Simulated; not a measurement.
# BSiH (singlet): trial inputs and their diagnosis at distance Si1–B2 = 1.479 Å

3 inputs are run for BSiH (singlet) as typed; the log has to tell whether the result can be used and what must change.

The runs use an electronic-structure code, Gaussian basis; the settings change from run to run.

26 further runs of the same task are left out: 2 for a known fault of the program, 17 that didn't finish, 7 set aside as unsound or not needed.

### Step 1. What is computed

The geometry derives from a PBE0/def2-TZVP stationary point (not a proven minimum). One bond is set to the value named and the two fragments are kept rigid.

3 atoms, charge 0, spin multiplicity 1.

Atoms are counted from 1 here; the program's logs count them from 0.

Bond lengths: Si1–B2 1.479 Å, B2–H3 1.186 Å. Angles: Si1–B2–H3 180.0°.

### Step 2. Try 1

Contents of in.yaml:

```yaml
crystal:
  periodic: [false, false, false]
  atoms:
    - {symbol: Si, position_ang: [0.000000, 0.000000, -1.381322]}
    - {symbol: B, position_ang: [0.000000, 0.000000, 0.097678]}
    - {symbol: H, position_ang: [0.000000, 0.000000, 1.283644]}
basis:
  gaussian: {orbitals: def2-TZVP}
magnetization: {spin_polarized: false}
correlation: {method: fic_mrcisd_q, electrons: outside_noble_gas}
output: {forces: true}
```

Command:

```console
dft run in.yaml --threads 1 --pin off --events-out ev --progress --plain --max-ram 2393MiB
```

The log of the run:

```text
Error: this correlation method needs an active space: name one as the reference
```

It took 0.03 s on 1 thread of Arm Neoverse V2, shared host.

What is wrong: The run was refused. This method needs an active space and has none. To mend it, add an active_space block.

### Step 3. Try 2

Contents of in.yaml:

```yaml
crystal:
  periodic: [false, false, false]
  atoms:
    - {symbol: Si, position_ang: [0.000000, 0.000000, -1.381322]}
    - {symbol: B, position_ang: [0.000000, 0.000000, 0.097678]}
    - {symbol: H, position_ang: [0.000000, 0.000000, 1.283644]}
basis:
  gaussian: {orbitals: 6-31G}
magnetization: {spin_polarized: false, initial_magnetization: 4}
hamiltonian: {xc: hf, pseudopotentials: {relativity: scalar}}
accuracy: high
output: {orbitals: {seedname: orbitals}}
```

The command is unchanged.

The log of the run:

```text
Functional definition: HF
  name "HF"
  cite "Fock, Z. Phys. 61, 126 (1930) doi:10.1007/BF01340294"
  parent pbe
  exchange = exact_x
  correlation = 0
510 factors; integrals over basis functions are off by at most 3.8e-9 eV
mean field evaluation 1: about -8552.5829 eV, gradient 9.7e0 eV
mean field evaluation 2: about -8552.5920 eV, gradient 9.7e0 eV
mean field evaluation 4: about -8553.8005 eV, gradient 1.2e0 eV
mean field evaluation 8: about -8553.8411 eV, gradient 1.2e-3 eV
mean field evaluation 16: about -8553.6539 eV, gradient 3.0e0 eV
mean field evaluation 32: about -8552.7329 eV, gradient 5.0e0 eV
mean field -8553.84112146 eV, -314.3478632121 hartree, gradient 2.7e-8 eV, S^2 6.000000; 2 other end points of the search recorded, 0 dependent functions left out
reference -8553.84112146 eV, -314.3478632121 hartree; 12, 8 occupied and 12, 16 virtual orbitals, 510 factors
Total energy: -8553.84112146 eV, -314.3478632121 hartree
Relativity: scalar
```

Wall time 0.27 s (1 thread of Arm Neoverse V2, shared host).

**Diagnosis.** The run converged, which proves nothing about the input. Far too many unpaired electrons are asked for. Its energy belongs to the state of multiplicity 5, not to the singlet that was meant. Cure: set initial_magnetization to that of the wanted state.

### Step 4. Try 3

Contents of in.yaml:

```yaml
crystal:
  periodic: [false, false, false]
  atoms:
    - {symbol: Si, position_ang: [0.000000, 0.000000, -1.381322]}
    - {symbol: B, position_ang: [0.000000, 0.000000, 0.097678]}
    - {symbol: H, position_ang: [0.000000, 0.000000, 1.283644]}
basis:
  gaussian: {orbitals: "6-31G*"}
magnetization: {spin_polarized: false}
correlation: {method: afqmc, electrons: outside_noble_gas}
accuracy: high
scf: {lower_state_search: off}
output: {forces: true}
```

Same command.

The log of the run:

```text
Error: YAML parse error: error: line 10 column 23: unknown variant `afqmc`, expected one of mp2, rpa, ccsd, ccsd_t, bccd, bccd_t, ccsdt, ccsdt_q, ccsdt_q_b, ccsdtq, fci, sc_nevpt2, fic_nevpt4_sd, fic_mrcisd_q, fic_mrcisd_q_relaxed
  --> <input>:10:23
   |
 8 |   gaussian: {orbitals: "6-31G*"}
 9 | magnetization: {spin_polarized: false}
10 | correlation: {method: afqmc, electrons: outside_noble_gas}
   |                       ^ unknown variant `afqmc`, expected one of mp2, rpa, ccsd, ccsd_t, bccd, bccd_t, ccsdt, ccsdt_q, ccsdt_q_b, ccsdtq, fci, sc_nevpt2, fic_nevpt4_sd, fic_mrcisd_q, fic_mrcisd_q_relaxed
11 | accuracy: high
12 | scf: {lower_state_search: off}
   |
```

It took 0.03 s on 1 thread of Arm Neoverse V2, shared host.

**Diagnosis.** The run was refused. The method's name isn't one that the program knows. Cure: name one from the list in the message.

### Step 5. How the runs ended

```csv
try,level,ended,cause,time
1,'fic_mrcisd_q'/def2-TZVP,refused,this method needs an active space and has none,0.03 s
2,HF/6-31G,converged,far too many unpaired electrons are asked for,0.27 s
3,'afqmc'/6-31G*,refused,the method's name isn't one that the program knows,0.03 s
```

2 refused, 1 converged. The input that converges on a wrong geometry or spin is the dangerous one: no error points at it, so geometry and ⟨S²⟩ have to be checked.
